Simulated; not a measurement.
# CHAlS (singlet): wave-function methods side by side at distance Al2–S3 = 1.609 Å, cc-pVDZ, part 2 of 2

Gaussian basis; cc-pVDZ, core rule «outside noble gas», up to 11 orbitals frozen.

## (11) CASSCF and MRCISD+Q, 8 electrons in 8 orbitals

in.yaml

```yaml
crystal:
  periodic: [false, false, false]
  atoms:
    - {symbol: C, position_ang: [0.000000, -0.354726, 1.211421]}
    - {symbol: Al, position_ang: [0.000044, -0.065009, -0.715483]}
    - {symbol: S, position_ang: [0.000013, -0.141512, -2.322663]}
    - {symbol: H, position_ang: [-0.000057, 0.561246, 1.826724]}
basis:
  gaussian: {orbitals: cc-pVDZ}
correlation: {method: fic_mrcisd_q, electrons: outside_noble_gas, active_space: {window: {electrons: 8, orbitals: 8}}}
```

Launch:

```console
dft run in.yaml --threads 1 --pin off --events-out ev --progress --plain --max-ram 2393MiB
```

Output:

```text
Functional definition: HF
  name "HF"
  cite "Fock, Z. Phys. 61, 126 (1930) doi:10.1007/BF01340294"
  parent pbe
  exchange = exact_x
  correlation = 0
551 factors; integrals over basis functions are off by at most 8.4e-4 eV
mean field evaluation 1: about -18437.7005 eV, gradient 2.0e1 eV
mean field evaluation 2: about -18437.7458 eV, gradient 2.0e1 eV
mean field evaluation 4: about -18439.4339 eV, gradient 2.0e0 eV
mean field evaluation 8: about -18439.4751 eV, gradient 1.2e-1 eV
mean field -18439.47529770 eV, -677.6382184653 hartree, gradient 1.5e-6 eV, S^2 0.000000; 0 other end points of the search recorded, 0 dependent functions left out; unrestricted orbitals would lower it
reference -18439.47529770 eV, -677.6382184653 hartree; 18, 18 occupied and 37, 37 virtual orbitals, 551 factors
state -18441.33907210 eV, -677.7067109112 hartree
contracted CI cycle   1: correlation 0.00000000 eV, 0.0000000000 hartree, residual 1.99e1 eV
contracted CI cycle   2: correlation -5.84097220 eV, -0.2146517693 hartree, residual 3.48e0 eV
contracted CI cycle   3: correlation -6.06136776 eV, -0.2227511568 hartree, residual 1.08e0 eV
contracted CI cycle   4: correlation -6.08645515 eV, -0.2236731011 hartree, residual 4.43e-1 eV
contracted CI cycle   5: correlation -6.09136628 eV, -0.2238535820 hartree, residual 2.36e-1 eV
contracted CI cycle   6: correlation -6.09276010 eV, -0.2239048037 hartree, residual 1.24e-1 eV
contracted CI cycle   7: correlation -6.09310677 eV, -0.2239175436 hartree, residual 5.97e-2 eV
contracted CI cycle   8: correlation -6.09318000 eV, -0.2239202348 hartree, residual 2.93e-2 eV
contracted CI cycle   9: correlation -6.09319643 eV, -0.2239208389 hartree, residual 1.46e-2 eV
contracted CI cycle  10: correlation -6.09320037 eV, -0.2239209835 hartree, residual 6.54e-3 eV
contracted CI cycle  11: correlation -6.09320117 eV, -0.2239210128 hartree, residual 2.90e-3 eV
contracted CI cycle  12: correlation -6.09320133 eV, -0.2239210186 hartree, residual 1.32e-3 eV
state -18441.33907210 eV, -677.7067109112 hartree; corrected -18448.10015907 eV, -677.9551762744 hartree
state -18441.22328362 eV, -677.7024557629 hartree
contracted CI cycle   1: correlation 0.00000000 eV, 0.0000000000 hartree, residual 1.97e1 eV
contracted CI cycle   2: correlation -5.84598048 eV, -0.2148358202 hartree, residual 3.76e0 eV
contracted CI cycle   3: correlation -6.09551025 eV, -0.2240058700 hartree, residual 1.09e0 eV
contracted CI cycle   4: correlation -6.12120933 eV, -0.2249502937 hartree, residual 4.88e-1 eV
contracted CI cycle   5: correlation -6.12783758 eV, -0.2251938773 hartree, residual 3.22e-1 eV
contracted CI cycle   6: correlation -6.13074783 eV, -0.2253008271 hartree, residual 2.12e-1 eV
contracted CI cycle   7: correlation -6.13186806 eV, -0.2253419949 hartree, residual 1.11e-1 eV
contracted CI cycle   8: correlation -6.13214079 eV, -0.2253520173 hartree, residual 5.46e-2 eV
contracted CI cycle   9: correlation -6.13220124 eV, -0.2253542391 hartree, residual 2.63e-2 eV
contracted CI cycle  10: correlation -6.13221495 eV, -0.2253547430 hartree, residual 1.29e-2 eV
contracted CI cycle  11: correlation -6.13221827 eV, -0.2253548649 hartree, residual 5.76e-3 eV
contracted CI cycle  12: correlation -6.13221891 eV, -0.2253548883 hartree, residual 2.49e-3 eV
contracted CI cycle  13: correlation -6.13221903 eV, -0.2253548926 hartree, residual 1.18e-3 eV
state -18441.22328362 eV, -677.7024557629 hartree; corrected -18448.08014246 eV, -677.9544406777 hartree
state -18441.33907210 eV, -677.7067109112 hartree; corrected -18448.10015907 eV, -677.9551762744 hartree
the orbitals are reached from a further start. From the first start the search ends at -18441.22320776 eV, -677.7024529750 hartree
Total energy: -18448.10015907 eV, -677.9551762744 hartree
```

Run time: 22 s. Hardware: 1 thread of Arm Neoverse V1, shared host; peak memory 0.31 GiB.

From the report: 4,900 determinants; active occupations 1.98, 1.98, 1.97, 1.93, 0.07, 0.03, 0.03, 0.02.

## (12) CASSCF and NEVPT2, 8 electrons in 8 orbitals

in.yaml, as its differences from that of step 11:

```diff
@@ -9,2 +9,2 @@
   gaussian: {orbitals: cc-pVDZ}
-correlation: {method: fic_mrcisd_q, electrons: outside_noble_gas, active_space: {window: {electrons: 8, orbitals: 8}}}
+correlation: {method: sc_nevpt2, electrons: outside_noble_gas, active_space: {window: {electrons: 8, orbitals: 8}}}
```

The command is unchanged.

Output (excerpt; [...] marks lines left out):

```text
Functional definition: HF
  name "HF"
  cite "Fock, Z. Phys. 61, 126 (1930) doi:10.1007/BF01340294"
  parent pbe
[...]
551 factors; integrals over basis functions are off by at most 8.4e-4 eV
[...]
mean field -18439.47529770 eV, -677.6382184653 hartree, gradient 1.5e-6 eV, S^2 0.000000; 0 other end points of the search recorded, 0 dependent functions left out; unrestricted orbitals would lower it
reference -18439.47529770 eV, -677.6382184653 hartree; 18, 18 occupied and 37, 37 virtual orbitals, 551 factors
state -18441.33907210 eV, -677.7067109112 hartree
state -18441.33907210 eV, -677.7067109112 hartree; corrected -18446.73447704 eV, -677.9049883854 hartree
state -18441.22328362 eV, -677.7024557629 hartree
state -18441.22328362 eV, -677.7024557629 hartree; corrected -18446.67391767 eV, -677.9027628698 hartree
state -18441.33907210 eV, -677.7067109112 hartree; corrected -18446.73447704 eV, -677.9049883854 hartree
the orbitals are reached from a further start. From the first start the search ends at -18441.22320776 eV, -677.7024529750 hartree
Total energy: -18446.73447704 eV, -677.9049883854 hartree
```

It took 15 s on 1 thread of Arm Neoverse V1, shared host.

From the report: 4,900 determinants; active occupations 1.98, 1.98, 1.97, 1.93, 0.07, 0.03, 0.03, 0.02.

## (13) The ladder

No level here is safe as a reference; RCCSDT(Q) serves as a yardstick only. Rows without a time come out of other runs: HF, MP2 and CCSD of CCSD(T), CCSDT of CCSDT(Q), CASSCF and MRCISD of the multireference runs.

Differences are taken before rounding.

```tsv
method	energy from the lowest RHF (kcal/mol)	from RCCSDT(Q) (kcal/mol)	time
RHF	0.00	+202.27	
UHF	-20.48	+181.79	
RMP2	-168.56	+33.71	
UMP2	-179.77	+22.49	
CISD	-172.61	+29.66	2 s
RCCSD	-193.77	+8.49	
UCCSD	-204.74	-2.48	
RCCSD(T)	-200.34	+1.92	1.5 s
UCCSD(T)	-212.18	-9.91	14 s
BCCD(T)	-200.36	+1.91	1.8 s
RCCSDT	-201.59	+0.68	
UCCSDT	-218.64	-16.37	
RCCSDT(Q)	-202.27	0	48 s
UCCSDT(Q)	-220.76	-18.49	4.7 min
CASSCF pair	-11.96	+190.30	
NEVPT2 pair	-169.69	+32.57	2.3 s
MRCISD pair	-176.67	+25.60	
MRCISD+Q pair	-197.77	+4.49	3.2 s
CASSCF frontier	-42.98	+159.29	
NEVPT2 frontier	-167.40	+34.87	15 s
MRCISD frontier	-183.49	+18.77	
MRCISD+Q frontier	-198.89	+3.37	22 s
```

Among the levels timed on like hardware and quicker than the yardstick, those that no quicker one beats, quickest first: RCCSD(T) (1.5 s, +1.92 kcal/mol); BCCD(T) (1.8 s, +1.91 kcal/mol).

The program flags UCCSD(T), UCCSDT(Q) as in doubt (see the logs), so those rows may rest on another solution; read them beside their warnings.

## (14) Summary of results

This closing draws on all 2 parts.

| quantity | value |
| --- | --- |
| RCCSDT(Q) below the RHF energy | -8.7711 eV |
| RMP2 from RCCSDT(Q) | +33.71 kcal/mol |
| UMP2 from RCCSDT(Q) | +22.49 kcal/mol |
| RCCSD from RCCSDT(Q) | +8.49 kcal/mol |
| RCCSD(T) from RCCSDT(Q) | +1.92 kcal/mol |
| UCCSD(T) from RCCSDT(Q) | -9.91 kcal/mol |
| UCCSDT(Q) from RCCSDT(Q) | -18.49 kcal/mol |
| NEVPT2 pair from RCCSDT(Q) | +32.57 kcal/mol |
| MRCISD+Q pair from RCCSDT(Q) | +4.49 kcal/mol |
| NEVPT2 frontier from RCCSDT(Q) | +34.87 kcal/mol |
| T1 diagnostic | 0.019 |

RCCSD(T) misses by +1.92 kcal/mol, 1.0 % of the correlation energy. CCSD(T) misses by +1.92 kcal/mol on the restricted determinant and by -9.91 kcal/mol on the unrestricted one; the two need not hold the same state or core. Warnings: restricted reference is unstable; spin contamination.
